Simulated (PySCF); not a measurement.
**Diamond-structure Si, cohesive energy**

Reference value: 4.68 ± 0.08 eV/atom (measured, from 0 K enthalpies of formation; zero-point vibration energy (9/8 kB θD) added; as tabulated in Csonka et al. (2009), arXiv:0903.4037).

**Question.** Which of these levels comes closest to the reference?
A) MP2 (PySCF)
B) PBE (PySCF)
C) Hartree–Fock (PySCF)

**Answer.** B, PBE (PySCF)

```tsv
level (code)	value (eV/atom)	cell (Å³/atom)	error (eV/atom)
PBE (PySCF)	4.47 ± 0.07	20.50	-0.21
Hartree–Fock (PySCF)	3.05 ± 0.1	20.63	-1.63
MP2 (PySCF)	5.11 ± 0.1	19.41	+0.43
```

Closest of these to the reference: PBE (-0.21 eV/atom). Hartree–Fock (-1.63 eV/atom) misses by most. Within 0.5 eV/atom: PBE, MP2. The lowest first-principles rung that does so: DFT without exact exchange (PBE).

A ± on a computed value is a rough bar: the spread of its extrapolation, a floor set from checks against published values, or a statistical error. Each level is taken at its own relaxed cell.

Differences are worked out from the printed values.
